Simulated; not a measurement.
CrO$_{2}$ (rutile): measured values beside static-lattice DFT from the program (plane waves, PAW), each functional on its own relaxed cell.

Basis and source of the measured values:
- a, c: room temperature; as given in Zenji Hiroi, Progress in Solid State Chemistry (2015), arXiv:1503.02262
- gap: metal; temperature not stated; as given in Steven P. Lewis, Philip B. Allen, Taizo Sasaki, Physical review. B, Condensed matter (1997), arXiv:mtrl-th/9608006

| quantity | measured | PBE | PBEsol | r²SCAN |
|---|---|---|---|---|
| a (Å) | 4.419 | 4.444 | … | 4.404 |
| c (Å) | 2.915 | 2.922 | … | 2.912 |
| gap (eV) | 0.00 | 0.00 | … | 0.00 |

Question: Complete the blanks.

Answer: 
- a (Å), PBEsol: 4.392
- c (Å), PBEsol: 2.888
- gap (eV), PBEsol: 0.00

Where the basis is not the static lattice, differences also hold thermal and zero-point effects, which the calculations leave out.

Spin orders computed, not proven ground states: CrO2, rutile with PBE ferromagnetic; CrO2, rutile with PBEsol ferromagnetic; CrO2, rutile with r²SCAN ferromagnetic. All cells were relaxed under the symmetry of their starts (and spin orders); stability against distortions was not tested throughout. No Hubbard U is applied.

Potentials: the later of the program's two PAW sets.

The program is a plane-wave DFT code.
